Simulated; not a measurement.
CrO$_{2}$ (rutile): measured values beside static-lattice DFT from the program (plane waves, PAW), each functional on its own relaxed cell.

Basis and source of the measured values:
- a, c: room temperature; as given in Zenji Hiroi, Progress in Solid State Chemistry (2015), arXiv:1503.02262
- gap: metal; temperature not stated; as given in Steven P. Lewis, Philip B. Allen, Taizo Sasaki, Physical review. B, Condensed matter (1997), arXiv:mtrl-th/9608006

```
quantity  measured    PBE
--------  --------  -----
a (Å)        4.419  4.444
c (Å)        2.915  2.921
gap (eV)      0.00   0.00
```

Where the basis is not the static lattice, differences also hold thermal and zero-point effects, which the calculations leave out.

Spin orders computed, not proven ground states: CrO2, rutile ferromagnetic. The cell was relaxed under the symmetry of its start. No Hubbard U is applied.

Potentials: the later of the program's two PAW sets.

The program is a plane-wave DFT code.
